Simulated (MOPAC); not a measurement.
Input file for MOPAC: PM3 on CH5N (SMILES CN).

```
PM3 1SCF PRECISE CHARGE=0 THREADS=1
CH5N

C      0.64717674 1    -0.55261491 1     3.53736022 1
N     -0.36089169 1     0.48987438 1     3.33167532 1
H      1.57001029 1    -0.09767823 1     3.90122934 1
H      0.86612959 1    -1.02916699 1     2.58121170 1
H      0.35531381 1    -1.34047168 1     4.24290561 1
H     -0.60641146 1     0.92912106 1     4.21076355 1
H     -1.20934039 1     0.08272669 1     2.95471421 1
```

It printed:

```
*******************************************************************************
 **                                                                           **
 **                              MOPAC v23.2.5                                **
 **                                                                           **
 *******************************************************************************
 ** MOPAC's Digital Object Identifier: https://doi.org/10.5281/zenodo.6511958 **
 **                                                                           **
 ** Please cite the open-source release paper for use of this MOPAC version:  **
 ** J. E. Moussa and J. J. P. Stewart (2026)                                  **
 ** MOPAC: An open-source semiempirical molecular orbital program             **
 ** J. Open Source Softw., 11(119), 8025, https://doi.org/10.21105/joss.08025 **
 *******************************************************************************

                              PM3 CALCULATION RESULTS

 *******************************************************************************
 *  PM3        - The PM3 Hamiltonian to be used
 *
 *
 *
 *                 CHARGE ON SYSTEM = 0
 *
 *
 *
 *  PRECISE    - TIGHTER CRITERIA TO BE USED
 *  1SCF       - DO 1 SCF AND THEN STOP
 *  THREADS=1  - MULTI-THREADING NOT USED
 *  T=         - A TIME OF 172800.0 SECONDS REQUESTED
 *  DUMP=N     - RESTART FILE WRITTEN EVERY 7200.0 SECONDS REQUESTED
 *******************************************************************************
PM3 1SCF PRECISE CHARGE=0 THREADS=1
 CH5N

   ATOM   CHEMICAL          X               Y               Z
  NUMBER   SYMBOL      (ANGSTROMS)     (ANGSTROMS)     (ANGSTROMS)

     1       C          0.64717674  *  -0.55261491  *   3.53736022  *
     2       N         -0.36089169  *   0.48987438  *   3.33167532  *
     3       H          1.57001029  *  -0.09767823  *   3.90122934  *
     4       H          0.86612959  *  -1.02916699  *   2.58121170  *
     5       H          0.35531381  *  -1.34047168  *   4.24290561  *
     6       H         -0.60641146  *   0.92912106  *   4.21076355  *
     7       H         -1.20934039  *   0.08272669  *   2.95471421  *



          CARTESIAN COORDINATES

    NO.       ATOM           X           Y           Z

     1         C          0.6472     -0.5526      3.5374
     2         N         -0.3609      0.4899      3.3317
     3         H          1.5700     -0.0977      3.9012
     4         H          0.8661     -1.0292      2.5812
     5         H          0.3553     -1.3405      4.2429
     6         H         -0.6064      0.9291      4.2108
     7         H         -1.2093      0.0827      2.9547

  H: (PM3): J. J. P. STEWART, J. COMP. CHEM. 10, 209 (1989).
  C: (PM3): J. J. P. STEWART, J. COMP. CHEM. 10, 209 (1989).
  N: (PM3): J. J. P. STEWART, J. COMP. CHEM. 10, 209 (1989).

           Empirical Formula: C H5 N  =     7 atoms



      MOLECULAR POINT GROUP   :   Cs


      RHF CALCULATION, NO. OF DOUBLY OCCUPIED LEVELS = 7


 -------------------------------------------------------------------------------
 PM3 1SCF PRECISE CHARGE=0 THREADS=1
 CH5N



     1SCF WAS SPECIFIED, SO BFGS WAS NOT USED
     SCF FIELD WAS ACHIEVED


                              PM3 CALCULATION
                                                       MOPAC v23.2.5 Linux




          FINAL HEAT OF FORMATION =         -4.91723 KCAL/MOL =     -20.57369 KJ/MOL


          COSMO AREA              =         70.76 SQUARE ANGSTROMS
          COSMO VOLUME            =         51.35 CUBIC ANGSTROMS

          IONIZATION POTENTIAL    =          9.420149 EV
          HOMO LUMO ENERGIES (EV) =         -9.420  3.069
          NO. OF FILLED LEVELS    =          7
          MOLECULAR WEIGHT        =         31.0572         POINT GROUP:  Cs

          MOLECULAR DIMENSIONS (Angstroms)

            Atom       Atom       Distance
            H     6    H     4     2.94257
            H     7    H     3     2.77120
            N     2    H     5     1.71936


          SCF CALCULATIONS        =          1





   ATOM   CHEMICAL          X               Y               Z
  NUMBER   SYMBOL      (ANGSTROMS)     (ANGSTROMS)     (ANGSTROMS)

     1       C          0.64717674  *  -0.55261491  *   3.53736022  *
     2       N         -0.36089169  *   0.48987438  *   3.33167532  *
     3       H          1.57001029  *  -0.09767823  *   3.90122934  *
     4       H          0.86612959  *  -1.02916699  *   2.58121170  *
     5       H          0.35531381  *  -1.34047168  *   4.24290561  *
     6       H         -0.60641146  *   0.92912106  *   4.21076355  *
     7       H         -1.20934039  *   0.08272669  *   2.95471421  *

                             CARTESIAN COORDINATES

   1    C        0.647176740    -0.552614910     3.537360220
   2    N       -0.360891690     0.489874380     3.331675320
   3    H        1.570010290    -0.097678230     3.901229340
   4    H        0.866129590    -1.029166990     2.581211700
   5    H        0.355313810    -1.340471680     4.242905610
   6    H       -0.606411460     0.929121060     4.210763550
   7    H       -1.209340390     0.082726690     2.954714210


           Empirical Formula: C H5 N  =     7 atoms



      MOLECULAR POINT GROUP   :   Cs


                  EIGENVALUES
 -33.14995 -23.07535 -16.33095 -15.27767 -14.07957 -12.61408  -9.42015   3.06854
   3.82292   4.11271   4.36608   5.36864   5.59404


              NET ATOMIC CHARGES AND DIPOLE CONTRIBUTIONS

  ATOM NO.   TYPE          CHARGE      No. of ELECS.   s-Pop       p-Pop
    1          C          -0.108959        4.1090     1.14676     2.96220
    2          N          -0.033188        5.0332     1.45689     3.57630
    3          H           0.044705        0.9553     0.95530
    4          H           0.043307        0.9567     0.95669
    5          H           0.014016        0.9860     0.98598
    6          H           0.020417        0.9796     0.97958
    7          H           0.019703        0.9803     0.98030
 DIPOLE           X         Y         Z       TOTAL
 POINT-CHG.     0.086    -0.015    -0.030     0.092
 HYBRID        -0.557    -0.971     0.913     1.444
 SUM           -0.470    -0.987     0.883     1.405


          ATOMIC ORBITAL ELECTRON POPULATIONS

     Atom    s        px        py        pz
    1  C   1.14676   0.98894   0.96777   1.00549
    2  N   1.45689   1.07028   1.25733   1.24869
    3  H   0.95530
    4  H   0.95669
    5  H   0.98598
    6  H   0.97958
    7  H   0.98030

 **********************
 *                    *
 * JOB ENDED NORMALLY *
 *                    *
 **********************




 == MOPAC DONE ==
```

The run finished.

Cost: roughly 0.03 core-seconds.
